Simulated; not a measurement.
bcc Mo, treated with LDA (PAW).

Run with plane-wave cutoff 520 eV, 28×28×28 k mesh, Fermi–Dirac smearing of width 0.088 eV, no spin polarisation, scalar-relativistic PAW data made under PBE.

Computed at the level's own relaxed cell.

```yaml
crystal:
  lattice:
    - [-1.55572, 1.55572, 1.55572]
    - [1.55572, -1.55572, 1.55572]
    - [1.55572, 1.55572, -1.55572]
  atoms:
    - { symbol: Mo, position: [0.00000, 0.00000, 0.00000] }
```

Task: Give the elastic tensor (Voigt notation, GPa, ions relaxed, in the Cartesian axes of the cell as printed).

Result: 
```
  508.9   183.7   183.7     0.0     0.0     0.0
  183.7   508.9   183.7     0.0     0.0     0.0
  183.7   183.7   508.9     0.0     0.0     0.0
    0.0     0.0     0.0   105.3     0.0     0.0
    0.0     0.0     0.0     0.0   105.3     0.0
    0.0     0.0     0.0     0.0     0.0   105.3
```

Measured, for comparison: elastic constant C11 478 GPa, elastic constant C12 160 GPa, elastic constant C44 112 GPa (0 K, 300 K values taken to 0 K by the source's computed thermal shift; zero-point effects included; as tabulated in Gong and Corso (2024), arXiv:2406.16634). Computed less measured: elastic constant C11 +6 %, elastic constant C12 +15 %, elastic constant C44 -6 %.

Note: shear constants of such metals converge slowly with the k mesh.

Computed values are for the static lattice.
